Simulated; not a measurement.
# B2H2 (triplet): from Hartree-Fock to the top rungs at scale of all distances = 0.875, cc-pVDZ, part 2 of 2

Gaussian basis; cc-pVDZ, core rule «outside noble gas», up to 2 orbitals frozen. Earlier steps stand in the parts before.

## 8. CCSDT(Q) on UHF

in.yaml

```yaml
crystal:
  periodic: [false, false, false]
  atoms:
    - {symbol: B, position_ang: [0.000000, 0.000000, 0.591174]}
    - {symbol: B, position_ang: [0.000000, 0.000000, -0.795772]}
    - {symbol: H, position_ang: [0.000000, 0.916884, 1.097241]}
    - {symbol: H, position_ang: [0.000000, -0.916884, 1.097241]}
basis:
  gaussian: {orbitals: cc-pVDZ}
magnetization: {spin_polarized: true, initial_magnetization: 2}
correlation: {method: ccsdt_q, electrons: outside_noble_gas}
```

Launch:

```
$ dft run in.yaml --threads 1 --pin off --events-out ev --progress --plain --max-ram 2393MiB
```

The log of the run, cut to the lines that bear on the results:

```text
Functional definition: HF
  name "HF"
  cite "Fock, Z. Phys. 61, 126 (1930) doi:10.1007/BF01340294"
  parent pbe
[...]
688 factors; integrals over basis functions are off by at most 2.3e-7 eV
[...]
mean field -1369.55258326 eV, -50.3301291186 hartree, gradient 2.8e-6 eV, S^2 2.005137; 2 other end points of the search recorded, 0 dependent functions left out
determinant -1369.55258326 eV, -50.3301291186 hartree, with singles and doubles -1373.60101193 eV, -50.4789061282 hartree
determinant -1367.21119468 eV, -50.2440846753 hartree, with singles and doubles -1370.97002898 eV, -50.3822192881 hartree
determinant -1366.19808212 eV, -50.2068534757 hartree, with singles and doubles -1370.30255205 eV, -50.3576899635 hartree
2 core orbitals not correlated: weight in the atoms' cores, before any rotation towards them, 1.000 or more for the frozen orbitals, at most 0.000 for the correlated occupied ones
reference -1369.55258326 eV, -50.3301291186 hartree; 5, 3 occupied and 31, 33 virtual orbitals, 688 factors
second order -3.24214638 eV of doubles, -0.00000000 eV of singles
cycle   1  -3.79797813 eV  change   -5.6e-1 eV  update   6.5e-2
[...]
cycle  16  -4.18738467 eV  change    2.5e-7 eV  update   4.0e-7
perturbative correction -0.00470778 eV, -0.0001730079 hartree
Total energy: -1373.74467571 eV, -50.4841856746 hartree
```

Run time: 10 s. Hardware: 1 thread of Arm Neoverse V1, shared host.

From the report: ⟨S²⟩ of the determinant 2.005 (pure triplet: 2.00); correlation -4.1921 eV; T1 0.028; largest double amplitude 0.06.

## 9. CASSCF and MRCISD+Q, 4 electrons in 4 orbitals

Edit in.yaml of step 8 so:

```diff
@@ -9,3 +9,3 @@
   gaussian: {orbitals: cc-pVDZ}
-magnetization: {spin_polarized: true, initial_magnetization: 2}
-correlation: {method: ccsdt_q, electrons: outside_noble_gas}
+magnetization: {spin_polarized: false, initial_magnetization: 2}
+correlation: {method: fic_mrcisd_q, electrons: outside_noble_gas, active_space: {window: {electrons: 4, orbitals: 4}}}
```

Launched as before.

The log of the run, cut to the lines that bear on the results:

```text
Functional definition: HF
  name "HF"
  cite "Fock, Z. Phys. 61, 126 (1930) doi:10.1007/BF01340294"
  parent pbe
[...]
350 factors; integrals over basis functions are off by at most 5.4e-4 eV
[...]
mean field -1369.49896386 eV, -50.3281586420 hartree, gradient 1.9e-6 eV, S^2 2.000000; 0 other end points of the search recorded, 0 dependent functions left out
reference -1369.49896386 eV, -50.3281586420 hartree; 7, 5 occupied and 31, 33 virtual orbitals, 350 factors
state -1369.79383309 eV, -50.3389948866 hartree
contracted CI cycle   1: correlation 0.00000000 eV, 0.0000000000 hartree, residual 1.49e1 eV
contracted CI cycle   2: correlation -3.46242870 eV, -0.1272419076 hartree, residual 2.68e0 eV
contracted CI cycle   3: correlation -3.60682303 eV, -0.1325483016 hartree, residual 9.88e-1 eV
contracted CI cycle   4: correlation -3.62860137 eV, -0.1333486408 hartree, residual 4.19e-1 eV
contracted CI cycle   5: correlation -3.63263797 eV, -0.1334969831 hartree, residual 1.78e-1 eV
contracted CI cycle   6: correlation -3.63326309 eV, -0.1335199557 hartree, residual 6.72e-2 eV
contracted CI cycle   7: correlation -3.63334789 eV, -0.1335230720 hartree, residual 2.52e-2 eV
contracted CI cycle   8: correlation -3.63335982 eV, -0.1335235107 hartree, residual 1.05e-2 eV
contracted CI cycle   9: correlation -3.63336177 eV, -0.1335235823 hartree, residual 4.20e-3 eV
contracted CI cycle  10: correlation -3.63336211 eV, -0.1335235946 hartree, residual 1.71e-3 eV
contracted CI cycle  11: correlation -3.63336216 eV, -0.1335235965 hartree, residual 6.45e-4 eV
state -1369.79383309 eV, -50.3389948866 hartree; corrected -1373.71388116 eV, -50.4830539959 hartree
Total energy: -1373.71388116 eV, -50.4830539959 hartree
```

It took 0.97 s on 1 thread of Arm Neoverse V1, shared host.

From the report: 18 determinants; active occupations 1.99, 1.00, 1.00, 0.01.

## 10. CASSCF and NEVPT2, 4 electrons in 4 orbitals

Edit in.yaml of step 9 so:

```diff
@@ -10,2 +10,2 @@
 magnetization: {spin_polarized: false, initial_magnetization: 2}
-correlation: {method: fic_mrcisd_q, electrons: outside_noble_gas, active_space: {window: {electrons: 4, orbitals: 4}}}
+correlation: {method: sc_nevpt2, electrons: outside_noble_gas, active_space: {window: {electrons: 4, orbitals: 4}}}
```

The command is unchanged.

The log of the run:

```text
Functional definition: HF
  name "HF"
  cite "Fock, Z. Phys. 61, 126 (1930) doi:10.1007/BF01340294"
  parent pbe
  exchange = exact_x
  correlation = 0
350 factors; integrals over basis functions are off by at most 5.4e-4 eV
mean field evaluation 1: about -1367.9843 eV, gradient 1.3e1 eV
mean field evaluation 2: about -1367.9857 eV, gradient 1.3e1 eV
mean field evaluation 4: about -1369.3687 eV, gradient 2.1e0 eV
mean field evaluation 8: about -1369.4989 eV, gradient 7.3e-2 eV
mean field -1369.49896386 eV, -50.3281586420 hartree, gradient 1.9e-6 eV, S^2 2.000000; 0 other end points of the search recorded, 0 dependent functions left out
reference -1369.49896386 eV, -50.3281586420 hartree; 7, 5 occupied and 31, 33 virtual orbitals, 350 factors
state -1369.79383309 eV, -50.3389948866 hartree
state -1369.79383309 eV, -50.3389948866 hartree; corrected -1372.67156114 eV, -50.4447494419 hartree
Total energy: -1372.67156114 eV, -50.4447494419 hartree
```

Run time: 0.73 s. Hardware: 1 thread of Arm Neoverse V1, shared host.

From the report: 18 determinants; active occupations 1.99, 1.00, 1.00, 0.01.

## 11. CASSCF and MRCISD+Q, 8 electrons in 10 orbitals

Edit in.yaml of step 10 so:

```diff
@@ -10,2 +10,2 @@
 magnetization: {spin_polarized: false, initial_magnetization: 2}
-correlation: {method: sc_nevpt2, electrons: outside_noble_gas, active_space: {window: {electrons: 4, orbitals: 4}}}
+correlation: {method: fic_mrcisd_q, electrons: outside_noble_gas, active_space: {window: {electrons: 8, orbitals: 10}, shells: [{species: B, l: s, shell: 2}, {species: B, l: p, shell: 2}, {species: H, l: s, shell: 1}]}}
```

Same command.

The log of the run, cut to the lines that bear on the results:

```text
Functional definition: HF
  name "HF"
  cite "Fock, Z. Phys. 61, 126 (1930) doi:10.1007/BF01340294"
  parent pbe
[...]
688 factors; integrals over basis functions are off by at most 2.3e-7 eV
[...]
mean field -1369.49897846 eV, -50.3281591785 hartree, gradient 1.9e-6 eV, S^2 2.000000; 0 other end points of the search recorded, 0 dependent functions left out
reference -1369.49897846 eV, -50.3281591785 hartree; 7, 5 occupied and 31, 33 virtual orbitals, 688 factors
state -1371.21255793 eV, -50.3911320627 hartree
contracted CI cycle   1: correlation 0.00000000 eV, 0.0000000000 hartree, residual 1.24e1 eV
contracted CI cycle   2: correlation -2.31038788 eV, -0.0849051887 hartree, residual 2.54e0 eV
contracted CI cycle   3: correlation -2.39934678 eV, -0.0881743677 hartree, residual 4.99e-1 eV
contracted CI cycle   4: correlation -2.40301446 eV, -0.0883091527 hartree, residual 1.20e-1 eV
contracted CI cycle   5: correlation -2.40321326 eV, -0.0883164582 hartree, residual 2.85e-2 eV
contracted CI cycle   6: correlation -2.40322390 eV, -0.0883168495 hartree, residual 6.41e-3 eV
contracted CI cycle   7: correlation -2.40322444 eV, -0.0883168691 hartree, residual 1.39e-3 eV
state -1371.21255793 eV, -50.3911320627 hartree; corrected -1373.72431841 eV, -50.4834375576 hartree
Total energy: -1373.72431841 eV, -50.4834375576 hartree
Checks for a lower state left out: starts, orbital_swaps
```

Run time: 7.5 s. Hardware: 1 thread of Arm Neoverse V1, shared host; peak memory 0.53 GiB.

From the report: 11,000 determinants; active occupations 1.99, 1.97, 1.97, 1.00, 0.99, 0.03, 0.02, 0.02, 0.01, 0.01.

## 12. CASSCF and NEVPT2, 8 electrons in 10 orbitals

in.yaml

```yaml
crystal:
  periodic: [false, false, false]
  atoms:
    - {symbol: B, position_ang: [0.000000, 0.000000, 0.591174]}
    - {symbol: B, position_ang: [0.000000, 0.000000, -0.795772]}
    - {symbol: H, position_ang: [0.000000, 0.916884, 1.097241]}
    - {symbol: H, position_ang: [0.000000, -0.916884, 1.097241]}
basis:
  gaussian: {orbitals: cc-pVDZ}
magnetization: {spin_polarized: false, initial_magnetization: 2}
correlation: {method: sc_nevpt2, electrons: outside_noble_gas, active_space: {window: {electrons: 8, orbitals: 10}, shells: [{species: B, l: s, shell: 2}, {species: B, l: p, shell: 2}, {species: H, l: s, shell: 1}]}}
```

Same command.

The log of the run:

```text
Functional definition: HF
  name "HF"
  cite "Fock, Z. Phys. 61, 126 (1930) doi:10.1007/BF01340294"
  parent pbe
  exchange = exact_x
  correlation = 0
688 factors; integrals over basis functions are off by at most 2.3e-7 eV
mean field evaluation 1: about -1367.9843 eV, gradient 1.3e1 eV
mean field evaluation 2: about -1367.9857 eV, gradient 1.3e1 eV
mean field evaluation 4: about -1369.3688 eV, gradient 2.1e0 eV
mean field evaluation 8: about -1369.4989 eV, gradient 7.3e-2 eV
mean field -1369.49897846 eV, -50.3281591785 hartree, gradient 1.9e-6 eV, S^2 2.000000; 0 other end points of the search recorded, 0 dependent functions left out
reference -1369.49897846 eV, -50.3281591785 hartree; 7, 5 occupied and 31, 33 virtual orbitals, 688 factors
state -1371.21255793 eV, -50.3911320627 hartree
state -1371.21255793 eV, -50.3911320627 hartree; corrected -1373.09683226 eV, -50.4603778670 hartree
Total energy: -1373.09683226 eV, -50.4603778670 hartree
Checks for a lower state left out: starts, orbital_swaps
```

Run time: 4.4 s. Hardware: 1 thread of Arm Neoverse V1, shared host.

From the report: 11,000 determinants; active occupations 1.99, 1.97, 1.97, 1.00, 0.99, 0.03, 0.02, 0.02, 0.01, 0.01.

## 13. Natural occupations

Natural occupations of the CASSCF valence state about the gap (report; correlated orbitals 1 to 10): 1.985, 1.973, 1.965, 1.001, 0.991, 0.029, 0.021, 0.015, 0.010, 0.009. The count of effectively unpaired electrons, Σ n²(2 − n)², is 2.01; a single determinant of this spin has 2.

## 14. All levels against the top one

The yardstick is UCCSDT(Q), where the cluster series has nearly closed. Rows without a time come out of other runs: HF, MP2 and CCSD of CCSD(T), CCSDT of CCSDT(Q), CASSCF and MRCISD of the multireference runs. The times of RCCSD(T), UCCSD(T) include forces.

Differences are taken before rounding.

| method | energy from the lowest RHF (kJ/mol) | from UCCSDT(Q) (kJ/mol) | time |
| --- | --- | --- | --- |
| RHF | 0.0 | +409.6 |  |
| UHF | -5.2 | +404.5 |  |
| RMP2 | -317.0 | +92.7 |  |
| UMP2 | -318.0 | +91.7 |  |
| CISD | -378.3 | +31.4 | 1.1 s |
| RCCSD | -395.7 | +14.0 |  |
| UCCSD | -395.8 | +13.8 |  |
| RCCSD(T) | -406.4 | +3.2 | 1.9 s |
| UCCSD(T) | -406.5 | +3.2 | 2.2 s |
| BCCD(T) | -406.5 | +3.1 | 1.2 s |
| RCCSDT | -409.1 | +0.5 |  |
| UCCSDT | -409.2 | +0.5 |  |
| RCCSDT(Q) | -409.6 | +0.1 | 11 s |
| UCCSDT(Q) | -409.6 | 0 | 10 s |
| CASSCF pair | -28.5 | +381.2 |  |
| NEVPT2 pair | -306.1 | +103.5 | 0.73 s |
| MRCISD pair | -379.0 | +30.6 |  |
| MRCISD+Q pair | -406.7 | +3.0 | 0.97 s |
| CASSCF valence | -165.3 | +244.3 |  |
| NEVPT2 valence | -347.1 | +62.5 | 4.4 s |
| MRCISD valence | -397.2 | +12.4 |  |
| MRCISD+Q valence | -407.7 | +2.0 | 7.5 s |

Among the levels timed on like hardware and quicker than the yardstick, those that no quicker one beats, quickest first: NEVPT2 pair (0.73 s, +103.5 kJ/mol); MRCISD+Q pair (0.97 s, +3.0 kJ/mol); MRCISD+Q valence (7.5 s, +2.0 kJ/mol).

## 15. What came out

This closing draws on all 2 parts.

| quantity | value |
| --- | --- |
| UCCSDT(Q) below the RHF energy | -4.2457 eV |
| RMP2 from UCCSDT(Q) | +92.7 kJ/mol |
| UMP2 from UCCSDT(Q) | +91.7 kJ/mol |
| RCCSD from UCCSDT(Q) | +14.0 kJ/mol |
| RCCSD(T) from UCCSDT(Q) | +3.2 kJ/mol |
| UCCSD(T) from UCCSDT(Q) | +3.2 kJ/mol |
| RCCSDT(Q) from UCCSDT(Q) | +0.1 kJ/mol |
| NEVPT2 pair from UCCSDT(Q) | +103.5 kJ/mol |
| MRCISD+Q pair from UCCSDT(Q) | +3.0 kJ/mol |
| NEVPT2 valence from UCCSDT(Q) | +62.5 kJ/mol |
| levels within 1 kcal/mol (43 meV) | RCCSD(T), UCCSD(T), BCCD(T), RCCSDT, UCCSDT, RCCSDT(Q), MRCISD+Q pair, MRCISD+Q valence |
| T1 diagnostic | 0.030 |
| effectively unpaired electrons | 2.01 |

In words: RCCSD(T) lands +3.2 kJ/mol from the yardstick (0.8 % of the correlation energy). One determinant dominates. Of the multireference levels listed MRCISD+Q valence comes nearest in total energy (+2.0 kJ/mol), which doesn't show that its space is the better one. These misses are within one basis, not against nature; the frozen cores of restricted and unrestricted runs differ, which can shift their rows.

MRCISD+Q valence reaches 2.0 kJ/mol from the reference in 7.5 s, where UCCSDT(Q) took 10 s; the quickest level in the cost chart, NEVPT2 pair, takes 0.73 s and misses by 103.5 kJ/mol.
